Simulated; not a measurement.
Lattice thermal conductivity in thin layers

Screening note. A high bulk conductivity rests on phonons with long mean free paths, and thin layers cut exactly those.

The reference row is Si. Boundaries 100 nm apart add a scattering rate |v|/L to each mode. Flux 5 GW/m² across the layer.

Methods, by column: bulk κ: r²SCAN, phonon Boltzmann equation with three-phonon and isotope scattering, 300 K, full solution, mean over directions; bulk κ by relaxation time, film κ, the median mean free path: r²SCAN, phonon Boltzmann equation with three-phonon and isotope scattering, 300 K, relaxation-time approximation.

Working rules: share kept = film value/bulk value, both by relaxation time; drop = flux × thickness/κ, with κ held at its 300 K value (so the drops of hundreds of kelvin for NaI and AgCl only show that such a layer can't carry this flux near 300 K, and aren't real temperatures); relative value = κ_film/κ_film,ref.

| crystal | bulk κ (W/(m·K)) | bulk κ, relaxation time (W/(m·K)) | κ at 100 nm (W/(m·K)) | median mean free path (nm) | measured κ near 300 K (W/(m·K)) | share kept (%) | temperature drop (K) | film κ (relative) |
|---|---|---|---|---|---|---|---|---|
| CaO (rock salt) | 29 | 27 | 17 | 29 | – | 63 | 29 | 0.35 |
| GaP (zinc blende) | 130 | 130 | 24 | 1100 | – | 18 | 21 | 0.50 |
| NaI (rock salt) | 2.2 | 2.1 | 1.4 | 26 | 1.80 | 67 | 360 | 0.029 |
| Si (diamond type), reference | 150 | 150 | 48 | 220 | – | 32 | 10 | 1.00 |
| Ge (diamond type) | 57 | 54 | 21 | 160 | 58 | 39 | 24 | 0.44 |
| AgCl (rock salt) | 0.79 | 0.59 | 0.57 | 1.2 | 1 | 97 | 880 | 0.0119 |
| KCl (rock salt) | 11 | 7.7 | 6.4 | 16 | 7.10 | 83 | 78 | 0.133 |

Runs started from generated or typed cells of the structure named: GaP; Si; Ge. Of the phases: the Γ and L minima of Ge lie closer than these levels can tell, and the real crystal has its minimum at L. Spin–orbit coupling is left out unless named.

The steps for AgCl:

share kept: 100 × 0.57/0.59 = 97 %; temperature drop: 5 GW/m² × 100 nm/0.57 = 880 K; relative film κ: 0.57/48 = 0.0119.

By relative film κ (highest first): Si (1.00 ± 0.18), GaP (0.50 ± 0.090) ≈ Ge (0.44 ± 0.079) ≈ CaO (0.35 ± 0.064), KCl (0.133 ± 0.024), NaI (0.029 ± 0.0052), AgCl (0.0119 ± 0.0021). The ± follows from allowances picked for this note (film κ 15 %, 10 % for the model), carried to first order and added in quadrature, each row's own inputs moving alone; ≈ joins neighbours closer than their two ± added in quadrature. On this figure 0 of 6 candidates do clearly better than the reference.

Share kept falls with the median mean free path in these rows (rank correlation −1.00 over 7 rows). The usual reason: the longer the paths that carry the heat, the more a boundary removes. Bulk κ rises with the median mean free path in these rows (rank correlation 0.93 over 7 rows). The usual reason: κ is heat capacity times speed times path, and the path varies most.

Bulk κ, computed minus measured: NaI +22 %, Ge −2 %, AgCl −21 %, KCl +55 %.

Four-phonon, defect and interface scattering are left out, and supercells and meshes follow a common rule, not a convergence test for each crystal. Rows were sampled with a lean to familiar crystals, related or not, whatever their agreement with measurement; tables with many equal figures were not kept. As a rule kept out of such tables: 4f compounds, open-shell compounds run without a Hubbard term, cells found unstable in the tests at hand, cells close to a higher symmetry, and runs set to a pressure or over 12 % in volume from the crystal's fullest run. A dash marks a value that is not given here.

A measured value of the kinds listed is shown where the reference table holds a checked lead value of that kind for the structure, not marked there as doubtful, approximate or recalled, whatever its agreement with ours; values from the Materials Project, the COD, web pages and sources after 2024 are not used, and direct gaps only where our runs find the gap direct. Sources of the measured entries: NaI κ (lattice; room temperature; 300 K), AgCl κ (lattice; room temperature; 300 K), KCl κ (lattice; room temperature; 300 K), as given in Toher et al. 2017, arXiv:1611.05714. Ge κ (lattice; room temperature; 300 K), as given in arXiv:1611.05481. Differences from them hold thermal and zero-point effects unless the basis says static lattice.
